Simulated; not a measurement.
In PBEsol in a plane-wave PAW code, Ni in the fcc (Cu type) structure (Fm-3m) relaxes to a = 3.464 Å. Ni has 12 nearest neighbours from 2.45 Å (cuboctahedral).

Electronic character: metallic (no gap). The magnetic state found is ferromagnetic. The net moment is 0.63 μB per atom.

Measured, for comparison: a (Å) 3.508 [static lattice; 0 K; as given in Daniel Mejia-Rodriguez, S. B. Trickey, Physical review. B. (2018), arXiv:1807.09216] against 3.464. The calculation is for a static lattice.

The PBEsol relaxation kept the symmetry of its start. Magnetic state: ferromagnetic, chosen from 3 collinear starts compared on coarse meshes (ties went to the first, and starts can fall back to one state), not a proven ground state. Textbook magnetic order: ferromagnetic.

Potentials: the earlier of the program's two PAW sets. The files were generated under PBE; for other functionals the program regenerates the frozen cores, and for LDA and PBEsol the local potential too.
